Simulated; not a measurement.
Results of LDA (PAW) for PbCl₂ (Pnma, No. 62).

Settings: plane-wave cutoff 520 eV, 8×6×4 k mesh (along the axes of the cell as run), Fermi–Dirac smearing 0.01 eV, scalar-relativistic PAW data made under PBE.

Cell (relaxed at this level):

```yaml
crystal:
  lattice:
    - [4.41199, 0.00000, 0.00000]
    - [0.00000, 7.40508, 0.00000]
    - [0.00000, 0.00000, 8.89739]
  atoms:
    - { symbol: Pb, position: [0.25000, 0.73858, 0.60070] }
    - { symbol: Pb, position: [0.25000, 0.23858, 0.89930] }
    - { symbol: Pb, position: [0.75000, 0.26142, 0.39930] }
    - { symbol: Pb, position: [0.75000, 0.76142, 0.10070] }
    - { symbol: Cl, position: [0.25000, 0.64164, 0.92445] }
    - { symbol: Cl, position: [0.25000, 0.14164, 0.57555] }
    - { symbol: Cl, position: [0.75000, 0.35836, 0.07555] }
    - { symbol: Cl, position: [0.75000, 0.85836, 0.42445] }
    - { symbol: Cl, position: [0.25000, 0.52194, 0.33705] }
    - { symbol: Cl, position: [0.25000, 0.02194, 0.16295] }
    - { symbol: Cl, position: [0.75000, 0.47806, 0.66295] }
    - { symbol: Cl, position: [0.75000, 0.97806, 0.83705] }
```

### Question
What does this level give for the Γ–Γ gap, pressure derivative B′ of the bulk modulus and band gap?

### Answer

- Γ–Γ gap = 3.97 eV
- pressure derivative B′ of the bulk modulus = 7.5
- band gap = 3.56 eV

Measured, for comparison: band gap 4.86 eV (temperature not stated, not corrected to a static lattice; as tabulated in Jishi et al. (2016), arXiv:1606.03425).

Note: the volume lies 7 % below that of the published cell; the bulk modulus comes from volumes at which shape and atoms were relaxed.

Spin–orbit coupling is not included; with these elements it can move the gap by several tenths of an eV or more.

Computed values are for the static lattice.
